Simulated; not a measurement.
**H₂Cl (doublet): one geometry, many settings at distance H1–H2 along a hydrogen transfer = 1.245 Å**

Aim: run H₂Cl (doublet) at one geometry under a spread of methods and options, and see what each costs and gives.

Computed with an electronic-structure code, Gaussian basis. Level: the settings change from run to run.

5 further runs of the same task are left out: 3 that didn't finish, 2 set aside as unsound or not needed.

### 1 The geometry

The geometry derives from fragments relaxed apart (PBE0/def2-TZVP) and kept rigid, so it is no stationary point. A hydrogen atom is moved between rigid fragments.

3 atoms, charge 0, spin multiplicity 2.

Atoms are counted from 1 here; the program's logs count them from 0.

Bond lengths: H2–Cl3 1.433 Å.

Coordinates:

```xyz
3

H     0.00000    0.00000   -1.30767
H     0.00000    0.00000   -0.06267
Cl    0.00000    0.00000    1.37033
```

### 2 NEVPT4(SD)(3,6)/6-31G

The input, in.yaml:

```yaml
crystal:
  periodic: [false, false, false]
  atoms:
    - {symbol: H, position_ang: [0.000000, 0.000000, -1.307667]}
    - {symbol: H, position_ang: [0.000000, 0.000000, -0.062667]}
    - {symbol: Cl, position_ang: [0.000000, 0.000000, 1.370333]}
basis:
  gaussian: {orbitals: 6-31G}
magnetization: {spin_polarized: false, initial_magnetization: 1}
correlation: {method: fic_nevpt4_sd, electrons: outside_noble_gas, active_space: {window: {electrons: 3, orbitals: 6}, states: [{multiplicity: 2, weights: [1, 1]}, {multiplicity: 4, weights: [1]}]}}
```

Started as:

```
$ dft run in.yaml --threads 1 --pin off --events-out ev --progress --plain --max-ram 2393MiB
```

The log of the run:

```text
Functional definition: HF
  name "HF"
  cite "Fock, Z. Phys. 61, 126 (1930) doi:10.1007/BF01340294"
  parent pbe
  exchange = exact_x
  correlation = 0
316 factors; integrals over basis functions are off by at most 5.8e-8 eV
mean field evaluation 1: about -12530.4621 eV, gradient 1.1e1 eV
mean field evaluation 2: about -12530.4634 eV, gradient 1.1e1 eV
mean field evaluation 4: about -12531.2872 eV, gradient 1.6e0 eV
mean field evaluation 8: about -12531.3331 eV, gradient 4.7e-5 eV
mean field -12531.33307659 eV, -460.5179965221 hartree, gradient 3.1e-6 eV, S^2 0.750000; 0 other end points of the search recorded, 0 dependent functions left out
reference -12531.33307659 eV, -460.5179965221 hartree; 10, 9 occupied and 7, 8 virtual orbitals, 316 factors
state -12531.14391683 eV, -460.5110450290 hartree
state -12528.98055267 eV, -460.4315428627 hartree
state -12531.14391683 eV, -460.5110450290 hartree; corrected -12533.11257785 eV, -460.5833919870 hartree
state -12528.98055267 eV, -460.4315428627 hartree; corrected -12530.14068601 eV, -460.4741769766 hartree
state -12523.28414633 eV, -460.2222037907 hartree
state -12523.28414633 eV, -460.2222037907 hartree; corrected -12524.52915690 eV, -460.2679570853 hartree
Total energy: -12529.26080692 eV, -460.4418420163 hartree
```

It took 1.2 s on 1 thread of Arm Neoverse V1, shared host.

From the report: 44 determinants; active occupations (of the averaged states) 1.33, 1.29, 0.37, 0.00, 0.00, 0.00.

### 3 BCCD/6-31G

The input, in.yaml:

```yaml
crystal:
  periodic: [false, false, false]
  atoms:
    - {symbol: H, position_ang: [0.000000, 0.000000, -1.307667]}
    - {symbol: H, position_ang: [0.000000, 0.000000, -0.062667]}
    - {symbol: Cl, position_ang: [0.000000, 0.000000, 1.370333]}
basis:
  gaussian: {orbitals: 6-31G}
magnetization: {spin_polarized: false, initial_magnetization: 1}
hamiltonian: {xc: {name: PBE0}}
correlation: {method: bccd, electrons: valence, diis_vectors: 1}
```

Same command.

The log of the run, cut to the lines that bear on the results:

```text
Functional definition: PBE0
  name "PBE0"
  cite "Adamo & Barone, J. Chem. Phys. 110, 6158 (1999) doi:10.1063/1.478522"
  cite "Perdew, Burke & Ernzerhof, Phys. Rev. Lett. 77, 3865 (1996) doi:10.1103/PhysRevLett.77.3865"
  parent pbe
[...]
204 factors; integrals over basis functions are off by at most 5.6e-4 eV
[...]
mean field -12547.29503146 eV, -461.1045875441 hartree, gradient 6.4e-6 eV, S^2 0.750000; 0 other end points of the search recorded, 0 dependent functions left out
[...]
5 core orbitals not correlated: weight in the atoms' cores, before any rotation towards them, 1.000 or more for the frozen orbitals, at most 0.000 for the correlated occupied ones
reference -12531.20037516 eV, -460.5131198343 hartree; 5, 4 occupied and 7, 8 virtual orbitals, 204 factors
second order -1.48862819 eV of doubles, -0.12704734 eV of singles
cycle   1  -1.83225213 eV  change   -2.2e-1 eV  update   4.0e-2
[...]
cycle  12  -1.92748120 eV  change   -2.3e-6 eV  update   7.3e-6
Total energy: -12533.12785635 eV, -460.5839534618 hartree
```

Run time: 0.57 s. Hardware: 1 thread of Arm Neoverse V1, shared host.

From the report: correlation -1.9275 eV; largest double amplitude 0.09.

### 4 CCSD(T)/cc-pVTZ

in.yaml: that of step 3 with these lines changed.

```diff
@@ -7,5 +7,6 @@
 basis:
-  gaussian: {orbitals: 6-31G}
+  gaussian: {orbitals: cc-pVTZ}
 magnetization: {spin_polarized: false, initial_magnetization: 1}
-hamiltonian: {xc: {name: PBE0}}
-correlation: {method: bccd, electrons: valence, diis_vectors: 1}
+hamiltonian: {xc: {name: PBE}}
+correlation: {method: ccsd_t, electrons: outside_noble_gas}
+scf: {lower_state_search: full}
```

Same command.

The log of the run, cut to the lines that bear on the results:

```text
Functional definition: PBE
  name "PBE"
  cite "Perdew, Burke & Ernzerhof, Phys. Rev. Lett. 77, 3865 (1996) doi:10.1103/PhysRevLett.77.3865"
  parent pbe
[...]
350 factors; integrals over basis functions are off by at most 9.6e-4 eV
[...]
mean field -12548.00444427 eV, -461.1306579839 hartree, gradient 3.4e-6 eV, S^2 0.750000; 5 other end points of the search recorded, 0 dependent functions left out
[...]
5 core orbitals not correlated: weight in the atoms' cores, before any rotation towards them, 1.000 or more for the frozen orbitals, at most 0.000 for the correlated occupied ones
reference -12532.71495104 eV, -460.5687794713 hartree; 5, 4 occupied and 52, 53 virtual orbitals, 350 factors
second order -5.94267948 eV of doubles, -0.23035160 eV of singles
cycle   1  -6.48679596 eV  change   -3.1e-1 eV  update   4.3e-2
[...]
cycle   9  -6.65138206 eV  change    8.9e-6 eV  update   1.1e-5
perturbative correction -0.24166086 eV, -0.0088808728 hartree
Total energy: -12539.60799395 eV, -460.8220941262 hartree
```

It took 3.3 s on 1 thread of Arm Neoverse V1, shared host.

From the report: correlation -6.8930 eV; T1 0.020; largest double amplitude 0.05. The orbitals are Kohn-Sham ones, so correlation energy and T1 don't compare with those on Hartree-Fock orbitals.

### 5 CCSDT(Q) on ROHF/6-31++G**

The input, in.yaml:

```yaml
crystal:
  periodic: [false, false, false]
  atoms:
    - {symbol: H, position_ang: [0.000000, 0.000000, -1.307667]}
    - {symbol: H, position_ang: [0.000000, 0.000000, -0.062667]}
    - {symbol: Cl, position_ang: [0.000000, 0.000000, 1.370333]}
basis:
  gaussian: {orbitals: "6-31++G**"}
magnetization: {spin_polarized: false, initial_magnetization: 1}
correlation: {method: ccsdt_q, electrons: outside_noble_gas}
output: {forces: true}
```

The command is unchanged.

The log of the run, cut to the lines that bear on the results:

```text
Functional definition: HF
  name "HF"
  cite "Fock, Z. Phys. 61, 126 (1930) doi:10.1007/BF01340294"
  parent pbe
[...]
523 factors; integrals over basis functions are off by at most 1.7e-7 eV
[...]
mean field -12531.97663914 eV, -460.5416470097 hartree, gradient 1.6e-6 eV, S^2 0.750000; 1 other end points of the search recorded, 0 dependent functions left out
determinant -12531.97663914 eV, -460.5416470097 hartree, with singles and doubles -12536.50383617 eV, -460.7080184318 hartree
determinant -12529.04240361 eV, -460.4338158425 hartree, with singles and doubles -12533.69796395 eV, -460.6049045294 hartree
5 core orbitals not correlated: weight in the atoms' cores, before any rotation towards them, 1.000 or more for the frozen orbitals, at most 0.000 for the correlated occupied ones
reference -12531.97663914 eV, -460.5416470097 hartree; 5, 4 occupied and 25, 26 virtual orbitals, 523 factors
second order -3.97876525 eV of doubles, -0.03629476 eV of singles
cycle   1  -4.37553429 eV  change   -3.6e-1 eV  update   5.0e-2
[...]
cycle  15  -4.63669873 eV  change    1.7e-7 eV  update   2.4e-7
perturbative correction -0.00548138 eV, -0.0002014371 hartree
[...]
Total energy: -12536.61881926 eV, -460.7122439822 hartree
Atom 0 at     0.000000     0.000000    -1.307667 Å, force    -0.000000    -0.000000     0.112045 eV/Å
Atom 1 at     0.000000     0.000000    -0.062667 Å, force    -0.000000     0.000000     1.799381 eV/Å
Atom 2 at     0.000000     0.000000     1.370333 Å, force     0.000000    -0.000000    -1.911427 eV/Å
Dipole moment:    -0.000000     0.000000    -0.358893 e Å
```

It took 56 s on 1 thread of Arm Neoverse V1, shared host; peak memory 0.73 GiB.

From the report: correlation -4.6422 eV; T1 0.025; largest double amplitude 0.08.

### 6 All runs side by side

Where basis and cores are those of an earlier FCI/6-31G run (-12533.1822 eV), and the state is the same kind, the miss against it is given.

| level | correlated | functions | energy (eV) | from FCI (meV) | time |
| --- | --- | --- | --- | --- | --- |
| NEVPT4(SD)(3,6)/6-31G (mean of several states) | outside noble gas | 17 | -12529.2608 |  | 1.2 s |
| BCCD/6-31G (on PBE0 orbitals) | valence | 17 | -12533.1279 | 54.4 | 0.57 s |
| CCSD(T)/cc-pVTZ (on PBE orbitals) | outside noble gas | 62 | -12539.6080 |  | 3.3 s |
| CCSDT(Q) on ROHF/6-31++G** | outside noble gas | 35 | -12536.6188 |  | 56 s |

### 7 Outcome

| quantity | value |
| --- | --- |
| runs | 4 |
| quickest | BCCD/6-31G (on PBE0 orbitals), 0.57 s |
| slowest | CCSDT(Q) on ROHF/6-31++G**, 56 s |

Total energies in different bases, with other cores or another treatment of relativity can't be set against each other. CCSDT(Q) on ROHF/6-31++G** took 97 times as long as BCCD/6-31G (on PBE0 orbitals); the jobs differ in more than the method. Cores frozen from Kohn-Sham orbitals shift the total energy.
